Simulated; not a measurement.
For chalcopyrite AgAlSe2, PBE (plane waves, PAW) gives:

lattice parameter a: 6.029 Å
c axis length: 11.122 Å
cohesive energy: 3.42 eV/atom
band gap at the measured cell (atoms relaxed with PBEsol): 1.23 eV
enthalpy of formation: -0.619 eV/atom

Task: What does HSE06 (plane waves, PAW) give for the same quantities?

Result: 
- lattice constant a: 6.009 Å (falls by 0.3 %)
- lattice parameter c: 10.993 Å (drops by 1.2 %)
- cohesive energy: 3.42 eV/atom (hardly moves)
- band gap at the measured cell (atoms relaxed with PBEsol): 2.29 eV (increases by 1.06 eV)
- formation enthalpy: -0.771 eV/atom (moves by -0.152 eV/atom)

For comparison: band gap 2.55 eV (measured, temperature not stated, not corrected to a static lattice, direct or pseudo-direct at Γ; as tabulated in Ghosh et al. (2024), arXiv:2401.16805).

Changes are worked out from the printed values.

Unless a cell is named, each level is at its own relaxed cell (PBE 25.27, HSE06 24.81 Å³/atom).

Spin–orbit coupling is included only where a level's name says +SOC; with heavier elements it mostly lowers gaps and can invert bands. Density-functional gaps are differences of (generalised) Kohn–Sham levels.

Caveats: an element that serves as reference has a cell well above its measured volume (PBE). The program's density-functional and Hartree–Fock values are scalar-relativistic unless marked +SOC, with PAW data made under PBE.
